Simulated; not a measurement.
# AlBH (doublet): one geometry, many settings at distance B1–Al2 = 4.635 Å, part 2 of 2

Gaussian basis; the settings change from run to run. Earlier steps stand in the parts before.

## Step 6: CASCI(5,4)/6-31G

in.yaml

```yaml
crystal:
  periodic: [false, false, false]
  atoms:
    - {symbol: B, position_ang: [0.000000, 0.049251, 3.423655]}
    - {symbol: Al, position_ang: [0.000000, 0.575110, -1.181418]}
    - {symbol: H, position_ang: [0.000000, -0.624360, -2.242237]}
basis:
  gaussian: {orbitals: 6-31G}
magnetization: {spin_polarized: false, initial_magnetization: 1}
correlation: {active_space: {window: {electrons: 5, orbitals: 4}, fixed_orbitals: true, states: [{multiplicity: 2, weights: [0.5, 1]}], root: 1}}
scf: {lower_state_search: off}
```

Run with:

```bash
$ dft run in.yaml --threads 1 --pin off --events-out ev --progress --plain --max-ram 2393MiB
```

Standard output:

```text
Functional definition: HF
  name "HF"
  cite "Fock, Z. Phys. 61, 126 (1930) doi:10.1007/BF01340294"
  parent pbe
  exchange = exact_x
  correlation = 0
these checks for a lower state are left out or cut short: stability, starts, cluster_reference, orbital_swaps, neighbouring_geometries, increment
492 factors; integrals over basis functions are off by at most 1.3e-7 eV
mean field evaluation 1: about -7259.2990 eV, gradient 1.1e1 eV
mean field evaluation 2: about -7259.3009 eV, gradient 1.1e1 eV
mean field evaluation 4: about -7263.5678 eV, gradient 5.2e0 eV
mean field evaluation 8: about -7263.9544 eV, gradient 2.0e-1 eV
mean field evaluation 16: about -7263.9570 eV, gradient 2.5e-6 eV
mean field -7263.95695049 eV, -266.9454942435 hartree, gradient 7.7e-6 eV, S^2 0.750000; 0 other end points of the search recorded, 0 dependent functions left out
reference -7263.95695049 eV, -266.9454942435 hartree; 10, 9 occupied and 14, 15 virtual orbitals, 492 factors
state -7264.04228574 eV, -266.9486302562 hartree
state -7262.28866523 eV, -266.8841858912 hartree
Total energy: -7262.28866523 eV, -266.8841858912 hartree
Checks for a lower state left out: stability, starts, cluster_reference, orbital_swaps, neighbouring_geometries, increment
```

It took 0.18 s on 1 thread of Arm Neoverse V1, shared host.

From the report: 12 determinants; active occupations (of the averaged states) 2.00, 1.34, 0.98, 0.67.

## Step 7: CCSDT on ROHF/6-31G

in.yaml: that of step 6 with these lines changed.

```diff
@@ -9,3 +9,3 @@
 magnetization: {spin_polarized: false, initial_magnetization: 1}
-correlation: {active_space: {window: {electrons: 5, orbitals: 4}, fixed_orbitals: true, states: [{multiplicity: 2, weights: [0.5, 1]}], root: 1}}
+correlation: {method: ccsdt, electrons: all}
 scf: {lower_state_search: off}
```

The command is unchanged.

Standard output:

```text
Functional definition: HF
  name "HF"
  cite "Fock, Z. Phys. 61, 126 (1930) doi:10.1007/BF01340294"
  parent pbe
  exchange = exact_x
  correlation = 0
these checks for a lower state are left out or cut short: stability, starts, cluster_reference, orbital_swaps, neighbouring_geometries, increment
492 factors; integrals over basis functions are off by at most 1.3e-7 eV
mean field evaluation 1: about -7259.2990 eV, gradient 1.1e1 eV
mean field evaluation 2: about -7259.3009 eV, gradient 1.1e1 eV
mean field evaluation 4: about -7263.5678 eV, gradient 5.2e0 eV
mean field evaluation 8: about -7263.9544 eV, gradient 2.0e-1 eV
mean field evaluation 16: about -7263.9570 eV, gradient 2.5e-6 eV
mean field -7263.95695049 eV, -266.9454942435 hartree, gradient 7.7e-6 eV, S^2 0.750000; 0 other end points of the search recorded, 0 dependent functions left out
reference -7263.95695049 eV, -266.9454942435 hartree; 10, 9 occupied and 14, 15 virtual orbitals, 492 factors
second order -1.53956998 eV of doubles, -0.00240749 eV of singles
cycle   1  -2.07321135 eV  change   -5.3e-1 eV  update   8.8e-2
cycle   2  -2.51993538 eV  change   -4.5e-1 eV  update   4.4e-2
cycle   3  -2.52425246 eV  change   -4.3e-3 eV  update   6.6e-3
cycle   4  -2.52976416 eV  change   -5.5e-3 eV  update   2.4e-3
cycle   5  -2.53106525 eV  change   -1.3e-3 eV  update   1.4e-3
cycle   6  -2.53043261 eV  change    6.3e-4 eV  update   1.1e-3
cycle   7  -2.52972398 eV  change    7.1e-4 eV  update   8.7e-4
cycle   8  -2.53040830 eV  change   -6.8e-4 eV  update   6.5e-4
cycle   9  -2.53076455 eV  change   -3.6e-4 eV  update   5.3e-4
cycle  10  -2.53042876 eV  change    3.4e-4 eV  update   4.5e-4
cycle  11  -2.53044562 eV  change   -1.7e-5 eV  update   4.2e-4
cycle  12  -2.53038500 eV  change    6.1e-5 eV  update   4.0e-4
cycle  13  -2.53060875 eV  change   -2.2e-4 eV  update   3.9e-4
cycle  14  -2.53062328 eV  change   -1.5e-5 eV  update   3.8e-4
cycle  15  -2.53054600 eV  change    7.7e-5 eV  update   3.9e-4
cycle  16  -2.53051412 eV  change    3.2e-5 eV  update   4.0e-4
cycle  17  -2.53043148 eV  change    8.3e-5 eV  update   4.1e-4
cycle  18  -2.53045426 eV  change   -2.3e-5 eV  update   4.8e-4
cycle  19  -2.53070864 eV  change   -2.5e-4 eV  update   3.9e-4
cycle  20  -2.53098489 eV  change   -2.8e-4 eV  update   4.2e-4
cycle  21  -2.53094656 eV  change    3.8e-5 eV  update   6.5e-4
cycle  22  -2.53093052 eV  change    1.6e-5 eV  update   1.2e-3
cycle  23  -2.53089047 eV  change    4.0e-5 eV  update   1.6e-3
cycle  24  -2.53087836 eV  change    1.2e-5 eV  update   9.4e-4
cycle  25  -2.53095919 eV  change   -8.1e-5 eV  update   1.9e-4
cycle  26  -2.53101639 eV  change   -5.7e-5 eV  update   3.2e-4
cycle  27  -2.53104034 eV  change   -2.4e-5 eV  update   1.2e-4
cycle  28  -2.53103880 eV  change    1.5e-6 eV  update   1.5e-4
cycle  29  -2.53101987 eV  change    1.9e-5 eV  update   1.9e-4
cycle  30  -2.53100618 eV  change    1.4e-5 eV  update   8.9e-5
cycle  31  -2.53099823 eV  change    7.9e-6 eV  update   6.8e-5
cycle  32  -2.53100267 eV  change   -4.4e-6 eV  update   2.4e-5
cycle  33  -2.53100648 eV  change   -3.8e-6 eV  update   2.7e-5
cycle  34  -2.53100967 eV  change   -3.2e-6 eV  update   2.6e-5
cycle  35  -2.53100954 eV  change    1.4e-7 eV  update   2.8e-5
cycle  36  -2.53100748 eV  change    2.1e-6 eV  update   1.8e-5
cycle  37  -2.53100540 eV  change    2.1e-6 eV  update   2.1e-5
cycle  38  -2.53100302 eV  change    2.4e-6 eV  update   1.9e-5
cycle  39  -2.53100186 eV  change    1.2e-6 eV  update   1.8e-5
cycle  40  -2.53100391 eV  change   -2.0e-6 eV  update   3.3e-5
cycle  41  -2.53100792 eV  change   -4.0e-6 eV  update   3.0e-5
cycle  42  -2.53101613 eV  change   -8.2e-6 eV  update   1.2e-5
cycle  43  -2.53101926 eV  change   -3.1e-6 eV  update   2.5e-5
cycle  44  -2.53101879 eV  change    4.7e-7 eV  update   6.2e-5
cycle  45  -2.53101577 eV  change    3.0e-6 eV  update   7.7e-5
cycle  46  -2.53101455 eV  change    1.2e-6 eV  update   4.1e-5
cycle  47  -2.53101703 eV  change   -2.5e-6 eV  update   7.1e-6
cycle  48  -2.53101942 eV  change   -2.4e-6 eV  update   1.2e-5
cycle  49  -2.53102094 eV  change   -1.5e-6 eV  update   1.7e-5
cycle  50  -2.53102200 eV  change   -1.1e-6 eV  update   1.5e-5
cycle  51  -2.53102222 eV  change   -2.3e-7 eV  update   4.7e-6
cycle  52  -2.53102168 eV  change    5.5e-7 eV  update   3.3e-6
cycle  53  -2.53102094 eV  change    7.4e-7 eV  update   3.4e-6
cycle  54  -2.53102048 eV  change    4.6e-7 eV  update   2.9e-6
cycle  55  -2.53102038 eV  change    9.6e-8 eV  update   2.3e-6
Total energy: -7266.48797087 eV, -267.0385075270 hartree
Checks for a lower state left out: stability, starts, cluster_reference, orbital_swaps, neighbouring_geometries, increment
```

Run time: 13 s. Hardware: 1 thread of Arm Neoverse V1, shared host.

From the report: correlation -2.5310 eV; T1 0.020; largest double amplitude 0.15.

## Step 8: CCSD/def2-mTZVP

in.yaml

```yaml
crystal:
  periodic: [false, false, false]
  atoms:
    - {symbol: B, position_ang: [0.000000, 0.049251, 3.423655]}
    - {symbol: Al, position_ang: [0.000000, 0.575110, -1.181418]}
    - {symbol: H, position_ang: [0.000000, -0.624360, -2.242237]}
basis:
  gaussian: {orbitals: def2-mTZVP}
magnetization: {spin_polarized: true, initial_magnetization: 1}
hamiltonian: {xc: {name: PBE0}}
correlation: {method: ccsd, electrons: outside_noble_gas}
```

Launched as before.

Standard output:

```text
Functional definition: PBE0
  name "PBE0"
  cite "Adamo & Barone, J. Chem. Phys. 110, 6158 (1999) doi:10.1063/1.478522"
  cite "Perdew, Burke & Ernzerhof, Phys. Rev. Lett. 77, 3865 (1996) doi:10.1103/PhysRevLett.77.3865"
  parent pbe
  parameter a = 0.25
  parameter kappa = 0.804
  parameter beta = 0.06672455060314922
  exchange = (1 - a)*pbe_x(kappa = kappa, mu = beta*pi^2/3) + a*exact_x
  correlation = pbe_c(beta = beta)
402 factors; integrals over basis functions are off by at most 6.5e-4 eV
mean field evaluation 1: about -7277.7143 eV, gradient 7.2e0 eV
mean field evaluation 2: about -7277.7437 eV, gradient 7.2e0 eV
mean field evaluation 4: about -7278.3201 eV, gradient 4.9e-1 eV
mean field evaluation 8: about -7278.3241 eV, gradient 6.5e-2 eV
mean field evaluation 16: about -7278.3282 eV, gradient 5.2e-2 eV
mean field evaluation 32: about -7278.3419 eV, gradient 2.5e-8 eV
mean field evaluation 64: about -7278.3416 eV, gradient 7.6e-2 eV
mean field -7278.34188872 eV, -267.4741309730 hartree, gradient 2.5e-8 eV, S^2 0.751692; 6 other end points of the search recorded, 0 dependent functions left out
6 core orbitals not correlated: weight in the atoms' cores, before any rotation towards them, 1.000 or more for the frozen orbitals, at most 0.000 for the correlated occupied ones
reference -7264.83633401 eV, -266.9778109919 hartree; 4, 3 occupied and 34, 35 virtual orbitals, 402 factors
second order -2.13144167 eV of doubles, -0.08032483 eV of singles
cycle   1  -2.77627826 eV  change   -5.7e-1 eV  update   8.3e-2
cycle   2  -3.14955592 eV  change   -3.7e-1 eV  update   4.0e-2
cycle   3  -3.16995494 eV  change   -2.0e-2 eV  update   9.0e-3
cycle   4  -3.17388149 eV  change   -3.9e-3 eV  update   4.2e-3
cycle   5  -3.17509081 eV  change   -1.2e-3 eV  update   1.2e-3
cycle   6  -3.17483049 eV  change    2.6e-4 eV  update   6.8e-4
cycle   7  -3.17454511 eV  change    2.9e-4 eV  update   4.4e-4
cycle   8  -3.17463711 eV  change   -9.2e-5 eV  update   3.2e-4
cycle   9  -3.17477763 eV  change   -1.4e-4 eV  update   2.5e-4
cycle  10  -3.17468522 eV  change    9.2e-5 eV  update   2.2e-4
cycle  11  -3.17469327 eV  change   -8.0e-6 eV  update   2.1e-4
cycle  12  -3.17467882 eV  change    1.4e-5 eV  update   2.0e-4
cycle  13  -3.17471490 eV  change   -3.6e-5 eV  update   2.0e-4
cycle  14  -3.17482698 eV  change   -1.1e-4 eV  update   2.0e-4
cycle  15  -3.17493088 eV  change   -1.0e-4 eV  update   1.7e-4
cycle  16  -3.17490888 eV  change    2.2e-5 eV  update   1.2e-4
cycle  17  -3.17482600 eV  change    8.3e-5 eV  update   7.6e-5
cycle  18  -3.17477047 eV  change    5.6e-5 eV  update   4.9e-5
cycle  19  -3.17477741 eV  change   -6.9e-6 eV  update   3.1e-5
cycle  20  -3.17480961 eV  change   -3.2e-5 eV  update   2.1e-5
cycle  21  -3.17481738 eV  change   -7.8e-6 eV  update   1.3e-5
cycle  22  -3.17481676 eV  change    6.3e-7 eV  update   8.8e-6
cycle  23  -3.17481010 eV  change    6.7e-6 eV  update   5.2e-6
cycle  24  -3.17480783 eV  change    2.3e-6 eV  update   2.5e-6
Total energy: -7268.01114183 eV, -267.0944830275 hartree
```

It took 6.5 s on 1 thread of Arm Neoverse V1, shared host.

From the report: ⟨S²⟩ of the determinant 0.752 (pure doublet: 0.75); correlation -3.1748 eV; T1 0.022; largest double amplitude 0.09. The orbitals are Kohn-Sham ones, so correlation energy and T1 don't compare with those on Hartree-Fock orbitals.

## Step 9: NEVPT2(3,10)/6-31G

in.yaml

```yaml
crystal:
  periodic: [false, false, false]
  atoms:
    - {symbol: B, position_ang: [0.000000, 0.049251, 3.423655]}
    - {symbol: Al, position_ang: [0.000000, 0.575110, -1.181418]}
    - {symbol: H, position_ang: [0.000000, -0.624360, -2.242237]}
basis:
  gaussian: {orbitals: 6-31G}
magnetization: {spin_polarized: false, initial_magnetization: 1}
correlation: {method: sc_nevpt2, electrons: all, active_space: {window: {electrons: 3, orbitals: 10}}}
scf: {lower_state_search: off}
output: {forces: true}
```

Launched as before.

Standard output:

```text
Functional definition: HF
  name "HF"
  cite "Fock, Z. Phys. 61, 126 (1930) doi:10.1007/BF01340294"
  parent pbe
  exchange = exact_x
  correlation = 0
these checks for a lower state are left out or cut short: stability, starts, cluster_reference, orbital_swaps, neighbouring_geometries, increment
296 factors; integrals over basis functions are off by at most 3.0e-4 eV
mean field evaluation 1: about -7259.2922 eV, gradient 1.1e1 eV
mean field evaluation 2: about -7259.3038 eV, gradient 1.1e1 eV
mean field evaluation 4: about -7263.5667 eV, gradient 5.2e0 eV
mean field evaluation 8: about -7263.9385 eV, gradient 8.8e-1 eV
mean field evaluation 16: about -7263.9569 eV, gradient 2.0e-3 eV
mean field -7263.95690390 eV, -266.9454925315 hartree, gradient 4.2e-6 eV, S^2 0.750000; 0 other end points of the search recorded, 0 dependent functions left out
reference -7263.95690390 eV, -266.9454925315 hartree; 10, 9 occupied and 14, 15 virtual orbitals, 296 factors
state -7264.65669183 eV, -266.9712092635 hartree
state -7264.65669183 eV, -266.9712092635 hartree; corrected -7265.73786102 eV, -267.0109414985 hartree
WARN: 3 active orbitals are nearly empty or full. The corrections depend on them more than the energy does, and are more stable in an active space without them
the calculation of the forces begins
Total energy: -7265.73786102 eV, -267.0109414985 hartree
Atom 0 at     0.000000     0.049251     3.423655 Å, force    -0.000000    -0.006948    -0.022411 eV/Å
Atom 1 at     0.000000     0.575110    -1.181418 Å, force     0.000000     0.866528     0.746130 eV/Å
Atom 2 at     0.000000    -0.624360    -2.242237 Å, force    -0.000000    -0.859580    -0.723718 eV/Å
Dipole moment:    -0.000000    -0.038092     0.031563 e Å
Checks for a lower state left out: stability, starts, cluster_reference, orbital_swaps, neighbouring_geometries, increment
```

Run time: 4.7 s. Hardware: 1 thread of Arm Neoverse V1, shared host.

From the report: 264 determinants; active occupations 1.90, 1.00, 0.05, 0.04, 0.01, 0.00, 0.00, 0.00, 0.00, 0.00. The report marks this result as in doubt.

## Step 10: CASCI(3,4)/6-31G

in.yaml: that of step 9 with these lines changed.

```diff
@@ -9,4 +9,2 @@
 magnetization: {spin_polarized: false, initial_magnetization: 1}
-correlation: {method: sc_nevpt2, electrons: all, active_space: {window: {electrons: 3, orbitals: 10}}}
-scf: {lower_state_search: off}
-output: {forces: true}
+correlation: {active_space: {window: {electrons: 3, orbitals: 4}, fixed_orbitals: true}}
```

The command is unchanged.

Standard output:

```text
Functional definition: HF
  name "HF"
  cite "Fock, Z. Phys. 61, 126 (1930) doi:10.1007/BF01340294"
  parent pbe
  exchange = exact_x
  correlation = 0
296 factors; integrals over basis functions are off by at most 3.0e-4 eV
mean field evaluation 1: about -7259.2922 eV, gradient 1.1e1 eV
mean field evaluation 2: about -7259.3038 eV, gradient 1.1e1 eV
mean field evaluation 4: about -7263.5667 eV, gradient 5.2e0 eV
mean field evaluation 8: about -7263.9385 eV, gradient 8.8e-1 eV
mean field evaluation 16: about -7263.9569 eV, gradient 2.0e-3 eV
mean field evaluation 32: about -7263.9397 eV, gradient 4.9e-5 eV
mean field evaluation 64: about -7263.9569 eV, gradient 1.3e-2 eV
mean field evaluation 96: about -7263.9569 eV, gradient 1.7e-2 eV
mean field evaluation 128: about -7263.9436 eV, gradient 8.9e-2 eV
mean field evaluation 160: about -7263.9545 eV, gradient 3.9e-2 eV
mean field -7263.95690390 eV, -266.9454925315 hartree, gradient 1.9e-7 eV, S^2 0.750000; 11 other end points of the search recorded, 0 dependent functions left out
reference -7263.95690390 eV, -266.9454925315 hartree; 10, 9 occupied and 14, 15 virtual orbitals, 296 factors
state -7264.11408092 eV, -266.9512686804 hartree
Total energy: -7264.11408092 eV, -266.9512686804 hartree
```

Wall time 0.39 s (1 thread of Arm Neoverse V1, shared host).

From the report: 12 determinants; active occupations 1.96, 1.00, 0.02, 0.02.

## Step 11: All runs side by side

Where basis and cores are those of an earlier FCI/6-31G run (-7266.3745 eV), and the state is the same kind, the miss against it is given. † marks a result that the program doubts.

| level | correlated | functions | energy (eV) | from FCI (meV) | time |
| --- | --- | --- | --- | --- | --- |
| BCCD on UHF/STO-3G | valence | 15 | -7176.4556 |  | 1.2 s |
| BCCD(T)/6-31G (on PBE orbitals) | outside noble gas | 24 | -7266.2875 | 87.0 | 7.5 s |
| CASCI(7,7)/6-31G |  | 24 | -7264.5841 | 1790.4 | 0.45 s |
| MP2 on UHF/6-31G | outside noble gas | 24 | -7265.3550 | 1019.5 | 0.93 s |
| CASCI(5,4)/6-31G (excited root 1 of an average) |  | 24 | -7262.2887 |  | 0.18 s |
| CCSDT on ROHF/6-31G | all | 24 | -7266.4880 |  | 13 s |
| CCSD/def2-mTZVP (on PBE0 orbitals) | outside noble gas | 44 | -7268.0111 |  | 6.5 s |
| NEVPT2(3,10)/6-31G † | all | 24 | -7265.7379 |  | 4.7 s |
| CASCI(3,4)/6-31G |  | 24 | -7264.1141 | 2260.4 | 0.39 s |

## Step 12: Outcome

The summary covers parts 1 to 2.

| quantity | value |
| --- | --- |
| runs | 9 |
| quickest | CASCI(5,4)/6-31G (excited root 1 of an average), 0.18 s |
| slowest | CCSDT on ROHF/6-31G, 13 s |

Total energies in different bases, with other cores or another treatment of relativity can't be set against each other. CCSDT on ROHF/6-31G took 70 times as long as CASCI(5,4)/6-31G (excited root 1 of an average); the jobs differ in more than the method. Among the correlated runs with a miss given, it spans +87 to +1019 meV. Hartree-Fock, CASSCF and CASCI lack dynamic correlation by design. Cores frozen from Kohn-Sham orbitals shift the total energy.
